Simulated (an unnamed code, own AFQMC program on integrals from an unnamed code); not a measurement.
# CO (singlet): AFQMC on the coupled-cluster ladder as a free ligand, def2-SVP, part 2 of 2

unnamed code, Gaussian basis, and an in-house AFQMC program on its integrals; all values are calculated; def2-SVP, frozen cores.

### Step 10. CCSDTQ on RHF

Input file in.yaml:

```yaml
crystal:
  periodic: [false, false, false]
  atoms:
    - {symbol: O, position_ang: [2.290039, -1.757966, -0.511004]}
    - {symbol: C, position_ang: [1.411311, -1.083934, -0.296406]}
basis:
  gaussian: {orbitals: def2-SVP}
magnetization: {spin_polarized: false}
correlation: {method: ccsdtq, electrons: outside_noble_gas}
```

Started as:

```console
dft run in.yaml --threads 1 --pin off --events-out ev --progress --plain --max-ram 24576MiB --backend cuda --devices 0, --max-vram 18GiB
```

The log of the run, cut to the lines that bear on the results:

```text
Functional definition: HF
  name "HF"
  cite "Fock, Z. Phys. 61, 126 (1930) doi:10.1007/BF01340294"
  parent pbe
[...]
464 factors; integrals over basis functions are off by at most 1.5e-7 eV
[...]
mean field -3065.25214634 eV, -112.6459386754 hartree, gradient 2.8e-6 eV, S^2 0.000000; 0 other end points of the search recorded, 0 dependent functions left out
2 core orbitals not correlated: weight in the atoms' cores, before any rotation towards them, 1.000 or more for the frozen orbitals, at most 0.000 for the correlated occupied ones
reference -3065.25214634 eV, -112.6459386754 hartree; 5, 5 occupied and 21, 21 virtual orbitals, 464 factors
second order -7.81049004 eV of doubles, -0.00000000 eV of singles
cycle   1  -7.62605623 eV  change    1.8e-1 eV  update   1.1e-1
[...]
cycle  14  -8.33047884 eV  change    7.1e-7 eV  update   3.8e-7
Total energy: -3073.58262517 eV, -112.9520781260 hartree
```

Run time: 19 s. Hardware: 1 × H100 (card shared with other runs) with 1 thread, shared host.

From the report: correlation -8.3305 eV; T1 0.018; largest double amplitude 0.09.

### Step 11. Phaseless AFQMC, CISD trial on RHF

It reads the integrals that the CCSD(T) run on this determinant wrote.

Started as:

```console
afqmc ham --method phaseless --trial cisd --walkers 4000 --populations 20 --least-time 60 --time-step 0.005 --steps-per-block 50 --equilibration-blocks 28 --max-blocks 4000 --target-error 0.00011 --factor-cut 1e-05 --seed 1761 --release-times 0.24,0.5,1,1.5 --release-step 0.02 --release-every 3 --taylor-order 6
```

The log of the run:

```text
orbitals 26  electrons 5 5  factors 189 of 274
reference energy -112.64593770 Eh
CCSD correlation -0.29385350 Eh in 10 cycles, weight of the determinant in the CISD state 0.9008
energy of the start -112.939795 Eh
 block  time / (1/Eh)  mean weight  energy / Eh
     1     0.250  0.9998  -112.938278
     2     0.500  0.9999  -112.943289
     3     0.750  1.0002  -112.945718
     4     1.000  0.9997  -112.947032
     5     1.250  0.9996  -112.949605
     6     1.500  1.0001  -112.950141
     7     1.750  1.0003  -112.950603
     8     2.000  1.0003  -112.951322
     9     2.250  0.9999  -112.950705
    10     2.500  0.9997  -112.950351
    11     2.750  1.0001  -112.951131
    16     4.000  1.0002  -112.955616
    21     5.250  1.0002  -112.950194
    26     6.500  0.9999  -112.951845
    31     7.750  0.9998  -112.953475
    36     9.000  1.0001  -112.951678
    41    10.250  1.0001  -112.952344
    46    11.500  1.0003  -112.952828
    51    12.750  1.0002  -112.952106
    56    14.000  0.9998  -112.951371
    61    15.250  0.9999  -112.953163
    66    16.500  0.9997  -112.951893
    71    17.750  1.0003  -112.951800
    76    19.000  0.9998  -112.953703
    81    20.250  0.9999  -112.950451
    86    21.500  1.0002  -112.951407
    91    22.750  0.9994  -112.951061
    96    24.000  1.0000  -112.951711
   101    25.250  1.0001  -112.952885
   106    26.500  0.9998  -112.952234
   111    27.750  0.9999  -112.952070
   116    29.000  0.9999  -112.952340
   121    30.250  0.9995  -112.951284
   126    31.500  1.0001  -112.952429
   131    32.750  0.9998  -112.953624
   136    34.000  0.9998  -112.952500
   141    35.250  1.0002  -112.953926
   146    36.500  1.0001  -112.951643
   151    37.750  1.0001  -112.952306
   156    39.000  1.0001  -112.951129
   161    40.250  1.0002  -112.952902
   166    41.500  1.0001  -112.951235
   171    42.750  1.0002  -112.951601
   176    44.000  1.0002  -112.954210
   181    45.250  0.9997  -112.952144
   186    46.500  0.9998  -112.951017
   191    47.750  0.9999  -112.951968
   196    49.000  0.9999  -112.952946
   201    50.250  1.0001  -112.951542
   206    51.500  0.9998  -112.953983
   211    52.750  1.0002  -112.952673
   216    54.000  1.0001  -112.953159
   221    55.250  1.0000  -112.951698
   226    56.500  0.9994  -112.950344
   231    57.750  1.0001  -112.951143
   236    59.000  1.0001  -112.950904
error from the spread of 20 populations
released: time / (1/Eh)  energy / Eh  error  mean overlap
  0.24  -112.951963  0.000109  0.9992
  0.50  -112.952075  0.000069  0.9978
  1.00  -112.952205  0.000082  0.9958
  1.50  -112.952133  0.000084  0.9949
energy -112.952023 +/- 0.000108 Eh
```

Energy -3073.5811 ± 0.0029 eV. Caveats: constraint bias not in the error.

### Step 12. Phaseless AFQMC, single-determinant trial on RHF

It reads the integrals that the CCSD(T) run on this determinant wrote.

Started as:

```console
afqmc ham --method phaseless --trial hf --walkers 4000 --populations 20 --least-time 40 --time-step 0.005 --steps-per-block 20 --equilibration-blocks 112 --max-blocks 4000 --target-error 0.00057 --factor-cut 1e-05 --seed 2597 --taylor-order 6
```

The log of the run:

```text
orbitals 26  electrons 5 5  factors 189 of 274
reference energy -112.64593770 Eh
CCSD correlation -0.29385350 Eh in 10 cycles, weight of the determinant in the CISD state 0.9008
energy of the start -112.645938 Eh
 block  time / (1/Eh)  mean weight  energy / Eh
     1     0.100  1.0016  -112.735758
     2     0.200  1.0027  -112.794825
     3     0.300  1.0028  -112.833637
     4     0.400  1.0019  -112.860167
     5     0.500  1.0019  -112.876530
     6     0.600  1.0015  -112.891361
     7     0.700  1.0016  -112.900736
     8     0.800  1.0015  -112.913839
     9     0.900  1.0006  -112.917324
    10     1.000  1.0007  -112.921632
    21     2.100  1.0002  -112.942804
    41     4.100  1.0004  -112.958146
    61     6.100  1.0000  -112.958373
    81     8.100  0.9999  -112.963937
   101    10.100  0.9997  -112.960617
   121    12.100  1.0002  -112.951503
   141    14.100  0.9999  -112.947343
   161    16.100  0.9998  -112.954925
   181    18.100  0.9999  -112.960814
   201    20.100  1.0004  -112.957559
   221    22.100  1.0001  -112.953522
   241    24.100  1.0003  -112.956820
   261    26.100  1.0001  -112.956977
   281    28.100  1.0000  -112.951869
   301    30.100  1.0001  -112.957130
   321    32.100  1.0000  -112.954740
   341    34.100  1.0002  -112.957175
   361    36.100  0.9997  -112.964715
   381    38.100  1.0002  -112.950641
   401    40.100  1.0002  -112.955596
   421    42.100  1.0001  -112.959786
   441    44.100  0.9994  -112.952482
   461    46.100  1.0001  -112.948770
   481    48.100  0.9999  -112.954495
   501    50.100  1.0001  -112.954618
   521    52.100  1.0002  -112.956647
   541    54.100  1.0002  -112.949812
   561    56.100  0.9998  -112.958971
   581    58.100  1.0003  -112.958083
   601    60.100  1.0001  -112.961944
   621    62.100  1.0002  -112.954409
   641    64.100  0.9997  -112.947387
   661    66.100  0.9996  -112.958103
   681    68.100  0.9998  -112.951019
   701    70.100  0.9998  -112.958637
   721    72.100  1.0003  -112.962722
   741    74.100  0.9999  -112.960940
   761    76.100  1.0005  -112.961178
   781    78.100  0.9997  -112.950491
   801    80.100  1.0000  -112.954094
error from the spread of 20 populations
energy -112.955669 +/- 0.000648 Eh
```

Energy -3073.6803 ± 0.0176 eV. Caveats: constraint bias not in the error.

### Step 13. Free-projection AFQMC, CISD trial on RHF

It reads the integrals that the CCSD(T) run on this determinant wrote.

Started as:

```console
afqmc ham --method free --trial cisd --walkers 4000 --time-step 0.03 --max-blocks 4000 --target-error 0.00023 --factor-cut 1e-05 --seed 8518 --times 0,0.21,0.42,0.81,1.2,1.8,2.4,3 --taylor-order 8
```

The log of the run:

```text
orbitals 26  electrons 5 5  factors 189 of 274
reference energy -112.64593770 Eh
CCSD correlation -0.29385350 Eh in 10 cycles, weight of the determinant in the CISD state 0.9008
repeat  energy at the last time / Eh  error
    10  -112.951737  0.000430
    20  -112.952150  0.000285
    30  -112.952125  0.000222
time / (1/Eh)  energy / Eh  error  mean overlap
  0.00  -112.939986  0.000130  1.1103
  0.21  -112.946761  0.000095  1.1112
  0.42  -112.949155  0.000104  1.1123
  0.81  -112.950787  0.000089  1.1152
  1.20  -112.951546  0.000106  1.1163
  1.80  -112.952011  0.000130  1.1187
  2.40  -112.952138  0.000168  1.1215
  3.00  -112.952116  0.000215  1.1311
energy -112.952116 +/- 0.000215 Eh
```

Energy -3073.5836 ± 0.0059 eV. Caveats: remainder of the start not in the error.

### Step 14. UHF

Input file in.yaml:

```yaml
crystal:
  periodic: [false, false, false]
  atoms:
    - {symbol: O, position_ang: [2.290039, -1.757966, -0.511004]}
    - {symbol: C, position_ang: [1.411311, -1.083934, -0.296406]}
basis:
  gaussian: {orbitals: def2-SVP}
magnetization: {spin_polarized: true, initial_magnetization: 0}
hamiltonian: {xc: hf}
output: {orbitals: {seedname: orbitals}}
```

Started as:

```console
dft run in.yaml --threads 1 --pin off --events-out ev --progress --plain --max-ram 24576MiB --backend cuda --devices 0, --max-vram 18GiB
```

The log of the run:

```text
Functional definition: HF
  name "HF"
  cite "Fock, Z. Phys. 61, 126 (1930) doi:10.1007/BF01340294"
  parent pbe
  exchange = exact_x
  correlation = 0
274 factors; integrals over basis functions are off by at most 9.9e-4 eV
mean field evaluation 1: about -3064.1525 eV, gradient 1.7e1 eV
mean field evaluation 2: about -3064.1570 eV, gradient 1.7e1 eV
mean field evaluation 4: about -3065.2442 eV, gradient 1.1e0 eV
mean field evaluation 8: about -3065.2521 eV, gradient 1.2e-4 eV
mean field -3065.25211975 eV, -112.6459376984 hartree, gradient 1.5e-5 eV, S^2 0.000000; 0 other end points of the search recorded, 0 dependent functions left out
reference -3065.25211975 eV, -112.6459376984 hartree; 7, 7 occupied and 21, 21 virtual orbitals, 274 factors
Total energy: -3065.25211975 eV, -112.6459376984 hartree
```

Wall time 3.6 s (1 × H100 (card shared with other runs) with 1 thread, shared host).

From the report: ⟨S²⟩ of the determinant 0.000 (pure singlet: 0.00).

### Step 15. All levels side by side

On the RHF determinant, counted from CCSDTQ (a yardstick, not exact):

```tsv
level	energy (eV)	from CCSDTQ (kJ/mol)	statistical error (kJ/mol)
HF	-3065.2521	+803.8	
MP2	-3073.0626	+50.2	
CCSD	-3073.2483	+32.3	
CCSD(T)	-3073.5435	+3.8	
CCSDT(Q)	-3073.5865	-0.4	
CCSDTQ	-3073.5826	0.0	
Phaseless AFQMC, CISD trial, step 0.005, 4000 walkers	-3073.5811	+0.1	0.3
Phaseless AFQMC, single-determinant trial, step 0.005, 4000 walkers	-3073.6803	-9.4	1.7
Free-projection AFQMC, CISD trial, step 0.03, 4000 walkers	-3073.5836	-0.1	0.6
```

The functionals' totals stand on their own zeros and serve differences with other points: PBE -3077.581 eV; r2SCAN -3079.258 eV; PBE0 -3077.501 eV; B3LYP -3081.009 eV; wB97M-V -3080.319 eV; B2PLYP -3078.442 eV.

### Step 16. Outcome

The summary covers parts 1 to 2.

```
                                                    quantity              value
                                  CCSD(T) on RHF from CCSDTQ        +3.8 kJ/mol
              Phaseless AFQMC, CISD trial on RHF from CCSDTQ  +0.1 ± 0.3 kJ/mol
Phaseless AFQMC, single-determinant trial on RHF from CCSDTQ  -9.4 ± 1.7 kJ/mol
        Free-projection AFQMC, CISD trial on RHF from CCSDTQ  -0.1 ± 0.6 kJ/mol
```

What this shows: On RHF the phaseless walk with the CISD trial lies +0.1 kJ/mol from CCSDTQ, within three error bars. A single-determinant trial moves the result by -9.6 kJ/mol. Free projection has no constraint; at the last time it gives -0.1 ± 0.6 kJ/mol. Error bars are statistical and leave out the constraint, the time step and what remains of the start.

Hardware used for the timed runs behind this: one NVIDIA H100 GPU (processor not recorded). Some GPUs were shared with other jobs. The unnamed code was a development build.
